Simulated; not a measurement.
# SiN (sextet): one geometry, many settings

Aim: run SiN (sextet) at one geometry under a spread of methods and options, and see what each costs and gives.

The runs use an electronic-structure code, Gaussian basis; the settings change from run to run.

19 further runs of the same task are left out: 1 for a mislabelled method, 6 that didn't finish, 12 set aside as unsound or not needed.

### Step 1. What is computed

The geometry is a PBE0/def2-TZVP stationary point (not a proven minimum) of the parent state, kept for this charge and spin.

2 atoms, charge 0, spin multiplicity 6.

Atoms are counted from 1 here; the program's logs count them from 0.

Bond lengths: Si1–N2 1.889 Å.

### Step 2. BCCD(T) on UHF/def2-SVPD

The input, in.yaml:

```yaml
crystal:
  periodic: [false, false, false]
  atoms:
    - {symbol: Si, position_ang: [0.000000, 0.000000, 0.000000]}
    - {symbol: N, position_ang: [0.000000, 0.000000, 1.889128]}
basis:
  gaussian: {orbitals: def2-SVPD}
magnetization: {spin_polarized: true, initial_magnetization: 5}
correlation: {method: bccd_t, electrons: outside_noble_gas}
scf: {lower_state_search: light}
output: {forces: true}
```

Started as:

```sh
$ dft run in.yaml --threads 1 --pin off --events-out ev --progress --plain --max-ram 2393MiB
```

The log of the run, shortened:

```text
Functional definition: HF
  name "HF"
  cite "Fock, Z. Phys. 61, 126 (1930) doi:10.1007/BF01340294"
  parent pbe
[...]
424 factors; integrals over basis functions are off by at most 6.1e-4 eV
[...]
mean field -9335.01545892 eV, -343.0554906148 hartree, gradient 1.1e-6 eV, S^2 8.788605; 2 other end points of the search recorded, 0 dependent functions left out
determinant -9335.01545892 eV, -343.0554906148 hartree, with singles and doubles -9339.58259794 eV, -343.2233298779 hartree
determinant -9332.06303252 eV, -342.9469909454 hartree, with singles and doubles -9336.38685194 eV, -343.1058883784 hartree
determinant -9331.77400820 eV, -342.9363694976 hartree, with singles and doubles -9336.51838961 eV, -343.1107222987 hartree
6 core orbitals not correlated: weight in the atoms' cores, before any rotation towards them, 1.000 or more for the frozen orbitals, at most 0.000 for the correlated occupied ones
reference -9335.01545892 eV, -343.0554906148 hartree; 7, 2 occupied and 31, 36 virtual orbitals, 424 factors
second order -3.73598518 eV of doubles, -0.00000000 eV of singles
cycle   1  -4.57662035 eV  change   -2.0e-1 eV  update   2.4e-2
[...]
cycle  14  -4.59548038 eV  change    9.1e-8 eV  update   5.9e-7
perturbative correction -0.15910880 eV, -0.0058471407 hartree
[...]
Total energy: -9339.77004811 eV, -343.2302185445 hartree
Atom 0 at     0.000000     0.000000     0.000000 Å, force     0.000000     0.000000    -2.739933 eV/Å
Atom 1 at     0.000000     0.000000     1.889128 Å, force    -0.000000    -0.000000     2.739933 eV/Å
Dipole moment:     0.000000    -0.000000     0.060680 e Å
```

It took 3 s on 1 thread of Arm Neoverse V2, shared host.

From the report: ⟨S²⟩ of the determinant 8.789 (pure sextet: 8.75); correlation -4.7546 eV; largest double amplitude 0.05.

### Step 3. HF/6-31++G**

The input, in.yaml:

```yaml
crystal:
  periodic: [false, false, false]
  atoms:
    - {symbol: Si, position_ang: [0.000000, 0.000000, 0.000000]}
    - {symbol: N, position_ang: [0.000000, 0.000000, 1.889128]}
basis:
  gaussian: {orbitals: "6-31++G**"}
magnetization: {spin_polarized: true, initial_magnetization: 5}
hamiltonian: {xc: hf}
scf: {lower_state_search: off}
output: {orbitals: {seedname: orbitals}}
```

The command is unchanged.

The log of the run:

```text
Functional definition: HF
  name "HF"
  cite "Fock, Z. Phys. 61, 126 (1930) doi:10.1007/BF01340294"
  parent pbe
  exchange = exact_x
  correlation = 0
these checks for a lower state are left out or cut short: stability, starts, cluster_reference, orbital_swaps, neighbouring_geometries, increment
362 factors; integrals over basis functions are off by at most 1.4e-3 eV
mean field evaluation 1: about -9337.5502 eV, gradient 7.8e0 eV
mean field evaluation 2: about -9337.6223 eV, gradient 8.0e0 eV
mean field evaluation 4: about -9338.2815 eV, gradient 1.3e0 eV
mean field evaluation 8: about -9338.4040 eV, gradient 3.7e-1 eV
mean field evaluation 16: about -9338.4158 eV, gradient 2.0e-5 eV
mean field -9338.41575015 eV, -343.1804490126 hartree, gradient 2.7e-6 eV, S^2 8.787779; 0 other end points of the search recorded, 0 dependent functions left out
reference -9338.41575015 eV, -343.1804490126 hartree; 13, 8 occupied and 29, 34 virtual orbitals, 362 factors
Total energy: -9338.41575015 eV, -343.1804490126 hartree
Checks for a lower state left out: stability, starts, cluster_reference, orbital_swaps, neighbouring_geometries, increment
```

It took 0.15 s on 1 thread of Arm Neoverse V2, shared host.

From the report: ⟨S²⟩ of the determinant 8.788 (pure sextet: 8.75).

### Step 4. CISD/x2c-TZVPPall

The input, in.yaml:

```yaml
crystal:
  periodic: [false, false, false]
  atoms:
    - {symbol: Si, position_ang: [0.000000, 0.000000, 0.000000]}
    - {symbol: N, position_ang: [0.000000, 0.000000, 1.889128]}
basis:
  gaussian: {orbitals: x2c-TZVPPall, fitting: {mean_field: def2-universal-jkfit}}
magnetization: {spin_polarized: false, initial_magnetization: 5}
correlation: {active_space: {ras: {orbitals: [2, 5, 60], electrons: 9, max_holes: 2, max_particles: 2}, fixed_orbitals: true}}
```

Launched as before.

The log of the run:

```text
Functional definition: HF
  name "HF"
  cite "Fock, Z. Phys. 61, 126 (1930) doi:10.1007/BF01340294"
  parent pbe
  exchange = exact_x
  correlation = 0
205 factors; integrals over basis functions are off by at most 9.7e-1 eV
mean field evaluation 1: about -9355.0193 eV, gradient 1.2e1 eV
mean field evaluation 2: about -9355.9098 eV, gradient 1.0e1 eV
mean field evaluation 4: about -9356.2623 eV, gradient 9.7e-1 eV
mean field evaluation 8: about -9356.3124 eV, gradient 2.5e-1 eV
mean field evaluation 16: about -9355.5433 eV, gradient 5.8e0 eV
mean field -9356.31637121 eV, -343.8382847029 hartree, gradient 3.5e-6 eV, S^2 8.750000; 2 other end points of the search recorded, 0 dependent functions left out
reference -9356.31637121 eV, -343.8382847029 hartree; 13, 8 occupied and 60, 65 virtual orbitals, 205 factors
state -9361.90775105 eV, -344.0437641220 hartree
Total energy: -9361.90775105 eV, -344.0437641220 hartree
Relativity: scalar
```

Wall time 12 s (1 thread of Arm Neoverse V2, shared host).

From the report: 181,103 determinants.

### Step 5. CISD/6-31++G**

The input, in.yaml:

```yaml
crystal:
  periodic: [false, false, false]
  atoms:
    - {symbol: Si, position_ang: [0.000000, 0.000000, 0.000000]}
    - {symbol: N, position_ang: [0.000000, 0.000000, 1.889128]}
basis:
  gaussian: {orbitals: "6-31++G**", point_charges: [{charge: 1.00, position_ang: [3.666, 0.759, 0.136]}]}
magnetization: {spin_polarized: false, initial_magnetization: 5}
hamiltonian: {pseudopotentials: {relativity: none}}
correlation: {active_space: {ras: {orbitals: [2, 5, 29], electrons: 9, max_holes: 2, max_particles: 2}, fixed_orbitals: true}}
output: {forces: true}
```

Same command.

The log of the run, shortened:

```text
Functional definition: HF
  name "HF"
  cite "Fock, Z. Phys. 61, 126 (1930) doi:10.1007/BF01340294"
  parent pbe
[...]
362 factors; integrals over basis functions are off by at most 1.4e-3 eV
[...]
mean field -9338.31198366 eV, -343.1766356641 hartree, gradient 2.5e-6 eV, S^2 8.750000; 2 other end points of the search recorded, 0 dependent functions left out
reference -9338.31198366 eV, -343.1766356641 hartree; 13, 8 occupied and 29, 34 virtual orbitals, 362 factors
state -9342.88151344 eV, -343.3445627862 hartree
[...]
Total energy: -9342.88151344 eV, -343.3445627862 hartree
Atom 0 at     0.000000     0.000000     0.000000 Å, force     0.332716     0.068885    -2.430037 eV/Å
Atom 1 at     0.000000     0.000000     1.889128 Å, force    -0.101442    -0.021002     2.490892 eV/Å
Dipole moment:    -0.304012    -0.062942     0.065358 e Å
```

It took 4.5 s on 1 thread of Arm Neoverse V2, shared host.

From the report: 167,438 determinants.

### Step 6. All runs side by side

| level | correlated | functions | energy (eV) | time |
| --- | --- | --- | --- | --- |
| BCCD(T) on UHF/def2-SVPD | outside noble gas | 44 | -9339.7700 | 3 s |
| HF/6-31++G** |  | 42 | -9338.4158 | 0.15 s |
| CISD/x2c-TZVPPall | outside noble gas | 73 | -9361.9078 | 12 s |
| CISD/6-31++G** (beside a point charge) | outside noble gas | 42 | -9342.8815 | 4.5 s |

### Step 7. What came out

```
quantity                    value
    runs                        4
quickest     HF/6-31++G**, 0.15 s
 slowest  CISD/x2c-TZVPPall, 12 s
```

What this shows: Total energies in different bases, with other cores or another treatment of relativity can't be set against each other. CISD/x2c-TZVPPall took 77 times as long as HF/6-31++G**; the jobs differ in more than the method.
